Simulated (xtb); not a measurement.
xtb input (GFN2-xTB):

```bash
xtb mol.xyz --gfn 2 --sp --chrg 0 --uhf 0
```
mol.xyz:
```
3

O     -0.01015087     1.07558797    -0.21689088
O      0.00927284     0.00110539     0.42846783
O      0.00087803    -1.07669336    -0.21157695
```

Output:

```
           -------------------------------------------------
          |                Calculation Setup                |
           -------------------------------------------------

           -------------------------------------------------
          |                 G F N 2 - x T B                 |
           -------------------------------------------------

        Reference                      10.1021/acs.jctc.8b01176
      * Hamiltonian:
        H0-scaling (s, p, d)           1.850000    2.230000    2.230000
        zeta-weighting                 0.500000
      * Dispersion:
        s8                             2.700000
        a1                             0.520000
        a2                             5.000000
        s9                             5.000000
      * Repulsion:
        kExp                           1.500000    1.000000
        rExp                           1.000000
      * Coulomb:
        alpha                          2.000000
        third order                    shell-resolved
        anisotropic                    true
        a3                             3.000000
        a5                             4.000000
        cn-shift                       1.200000
        cn-exp                         4.000000
        max-rad                        5.000000

          ...................................................
          :                      SETUP                      :
          :.................................................:
          :  # basis functions                  12          :
          :  # atomic orbitals                  12          :
          :  # shells                            6          :
          :  # electrons                        18          :
          :  max. iterations                   250          :
          :  Hamiltonian                  GFN2-xTB          :
          :  restarted?                      false          :
          :  GBSA solvation                  false          :
          :  PC potential                    false          :
          :  electronic temp.          300.0000000     K    :
          :  accuracy                    1.0000000          :
          :  -> integral cutoff          0.2500000E+02      :
          :  -> integral neglect         0.1000000E-07      :
          :  -> SCF convergence          0.1000000E-05 Eh   :
          :  -> wf. convergence          0.1000000E-03 e    :
          :  Broyden damping             0.4000000          :
          :  net charge                          0          :
          :  unpaired electrons                  0          :
          ...................................................

 iter      E             dE          RMSdq      gap      omega  full diag
   1    -11.8938193 -0.118938E+02  0.716E+00    2.42       0.0  T
   2    -11.9372159 -0.433966E-01  0.371E+00    2.11       1.0  T
   3    -11.9374980 -0.282122E-03  0.212E+00    2.11       1.0  T
   4    -11.9376100 -0.112008E-03  0.151E-01    2.14       1.0  T
   5    -11.9376146 -0.455461E-05  0.353E-02    2.14       1.6  T
   6    -11.9376157 -0.106791E-05  0.137E-02    2.14       4.2  T
   7    -11.9376157 -0.450959E-07  0.952E-04    2.14      60.6  T
   8    -11.9376157 -0.315250E-09  0.244E-04    2.14     236.5  T

   *** convergence criteria satisfied after 8 iterations ***

         #    Occupation            Energy/Eh            Energy/eV
      -------------------------------------------------------------
         1        2.0000           -0.8813092             -23.9816
       ...           ...                  ...                  ...
         3        2.0000           -0.7690283             -20.9263
         4        2.0000           -0.7322255             -19.9249
         5        2.0000           -0.6878769             -18.7181
         6        2.0000           -0.6754514             -18.3800
         7        2.0000           -0.5483055             -14.9202
         8        2.0000           -0.5302830             -14.4297
         9        2.0000           -0.5112679             -13.9123 (HOMO)
        10                         -0.4326914             -11.7741 (LUMO)
        11                         -0.0630253              -1.7150
        12                          0.1000971               2.7238
      -------------------------------------------------------------
                  HL-Gap            0.0785765 Eh            2.1382 eV
             Fermi-level           -0.4719796 Eh          -12.8432 eV

 SCC (total)                   0 d,  0 h,  0 min,  0.002 sec
 SCC setup                      ...        0 min,  0.000 sec (  4.391%)
 Dispersion                     ...        0 min,  0.000 sec (  1.219%)
 classical contributions        ...        0 min,  0.000 sec (  0.623%)
 integral evaluation            ...        0 min,  0.000 sec ( 13.958%)
 iterations                     ...        0 min,  0.001 sec ( 54.922%)
 molecular gradient             ...        0 min,  0.000 sec ( 19.006%)
 printout                       ...        0 min,  0.000 sec (  5.389%)

         :::::::::::::::::::::::::::::::::::::::::::::::::::::
         ::                     SUMMARY                     ::
         :::::::::::::::::::::::::::::::::::::::::::::::::::::
         :: total energy             -11.927100723931 Eh    ::
         :: gradient norm              0.039721868241 Eh/a0 ::
         :: HOMO-LUMO gap              2.138175295988 eV    ::
         ::.................................................::
         :: SCC energy               -11.937615703043 Eh    ::
         :: -> isotropic ES            0.011583432589 Eh    ::
         :: -> anisotropic ES          0.015640912081 Eh    ::
         :: -> anisotropic XC         -0.016949705121 Eh    ::
         :: -> dispersion             -0.000576444528 Eh    ::
         :: repulsion energy           0.010514979112 Eh    ::
         :: add. restraining           0.000000000000 Eh    ::
         :: total charge               0.000000000000 e     ::
         :::::::::::::::::::::::::::::::::::::::::::::::::::::

           -------------------------------------------------
          |                Property Printout                |
           -------------------------------------------------

    * Orbital Energies and Occupations

         #    Occupation            Energy/Eh            Energy/eV
      -------------------------------------------------------------
         1        2.0000           -0.8813092             -23.9816
         2        2.0000           -0.8409814             -22.8843
         3        2.0000           -0.7690283             -20.9263
         4        2.0000           -0.7322255             -19.9249
         5        2.0000           -0.6878769             -18.7181
         6        2.0000           -0.6754514             -18.3800
         7        2.0000           -0.5483055             -14.9202
         8        2.0000           -0.5302830             -14.4297
         9        2.0000           -0.5112679             -13.9123 (HOMO)
        10                         -0.4326914             -11.7741 (LUMO)
        11                         -0.0630253              -1.7150
        12                          0.1000971               2.7238
      -------------------------------------------------------------
                  HL-Gap            0.0785765 Eh            2.1382 eV
             Fermi-level           -0.4719796 Eh          -12.8432 eV

     #   Z          covCN         q      C6AA      α(0)
     1   8 O        0.979    -0.167    17.495     5.611
     2   8 O        1.955     0.334    10.800     4.438
     3   8 O        0.979    -0.167    17.495     5.611

 Mol. C6AA /au·bohr⁶  :        135.762385
 Mol. C8AA /au·bohr⁸  :       2739.758882
 Mol. α(0) /au        :         15.659419

Wiberg/Mayer (AO) data.
Note: The following floating-point exceptions are signalling: IEEE_DENORMAL
normal termination of xtb
largest (>0.10) Wiberg bond orders for each atom

 ---------------------------------------------------------------------------
     #   Z sym  total        # sym  WBO       # sym  WBO       # sym  WBO
 ---------------------------------------------------------------------------
     1   8 O    1.972 --     2 O    1.413     3 O    0.558
     2   8 O    2.827 --     1 O    1.413     3 O    1.413
     3   8 O    1.972 --     2 O    1.413     1 O    0.558
 ---------------------------------------------------------------------------

Topologies differ in total number of bonds
Writing topology from bond orders to xtbtopo.mol

molecular dipole:
                 x           y           z       tot (Debye)
 q only:        0.009       0.001       0.406
   full:        0.010       0.001       0.460       1.170
molecular quadrupole (traceless):
                xx          xy          yy          xz          yz          zz
 q only:        0.609       0.011      -1.465       0.005       0.006       0.856
  q+dip:        2.220       0.030      -3.655      -0.017       0.012       1.435
   full:        2.692       0.031      -3.422      -0.043       0.010       0.731

           -------------------------------------------------
          | TOTAL ENERGY              -11.927100723931 Eh   |
          | GRADIENT NORM               0.039721868241 Eh/α |
          | HOMO-LUMO GAP               2.138175295988 eV   |
           -------------------------------------------------

------------------------------------------------------------------------
------------------------------------------------------------------------
 total:
 SCF:
```
